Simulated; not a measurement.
Computed properties of Te2Pt

Te2Pt:
Space group P-3m1 (No. 164); a = 4.088 Å, b = 4.088 Å, c = 5.394 Å, α = 90.00°, β = 90.00°, γ = 120.00°

```json
[
 {"atom": "Te", "site": "2d", "symmetry": "3m.", "x": "0.3333", "y": "0.6667", "z": "0.2526"},
 {"atom": "Pt", "site": "1a", "symmetry": "-3m.", "x": "0.0000", "y": "0.0000", "z": "0.0000"}
]
```

Space group P-3m1 (No. 164); conventional cell a = b = 4.088 Å, c = 5.394 Å, α = β = 90.00°, γ = 120.00°.

Method: PBE in a plane-wave PAW code. Geometry: relaxed at this level of theory. Other levels are named where they apply.

Cell and energy:

```
Quantity                                                      Result
-----------------------------------------------------  -------------
Volume per atom                                             26.02 Å³
Density                                                   9.58 g/cm³
Formation energy from the elements (no fitted shifts)  -0.39 eV/atom
```

Electronic structure:

```
Property                                                                     Value
------------------------------------  --------------------------------------------
Electronic character                                             metallic (no gap)
Density of states at the Fermi level  0.41 states/eV per atom (mean over ±0.08 eV)
```

Measured values beside these (the calculation is for a static lattice, so differences also hold thermal and zero-point effects unless the basis says static lattice):

```tsv
quantity	measured	PBE	basis and source
a (Å)	4.026	4.088	temperature not stated; as given in arXiv:2312.15371
c (Å)	5.221	5.394	temperature not stated; as given in arXiv:2312.15371
```

The PBE relaxation kept the symmetry of its start. No spin polarisation was allowed. A crystal of weakly bound layers computed without a dispersion correction: the cell and the soft elastic constants depend strongly on that. The references are the lowest solids computed at this level, not always the standard phases. Scalar-relativistic: spin–orbit coupling is off unless named, which matters more the heavier the elements.

Potentials: the later of the program's two PAW sets.
